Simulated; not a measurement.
System: wurtzite BeO. Method: r²SCAN (plane waves, PAW).

Numerical settings: plane-wave cutoff 560 eV, 18×18×8 k mesh (along the axes of the cell as run), Fermi–Dirac smearing 0.01 eV, scalar-relativistic PAW data made under PBE.

Shape and atoms are relaxed at each volume.

The direct gap at Γ against volume; x = 100 ln(V/6.848 Å³). One gap is withheld.

```tsv
V (Å³/atom)	x	gap (eV)
6.574	-4.08	9.011
6.711	-2.02	8.776
6.848	0.00	8.551
6.985	1.98	8.336
7.122	3.92	?
```

**Question.** Fit a straight line to the rows shown, give the volume deformation potential and predict the withheld gap.

**Answer.** Means of the 4 rows: x̄ = -1.030, ȳ = 8.6685 eV. Σ(x − x̄)(y − ȳ) = -2.2729 and Σ(x − x̄)² = 20.404, so the slope is -0.1114 eV per unit of x, and dE_g/d ln V = -11.1 eV. At x = 3.92: 8.6685 + (-0.1114) × (3.92 − (-1.030)) = 8.117 eV. The run gives 8.125 eV, 0.008 eV above the line.

Measured, for comparison: band gap 11.29 eV (zero-point renormalisation of 699 meV (computed, non-adiabatic AHC, without the lattice-expansion part) added back; as tabulated in Miglio et al. (2020), arXiv:2011.12765). Computed less measured: band gap -2.74 eV.

The program is an electronic-structure code.
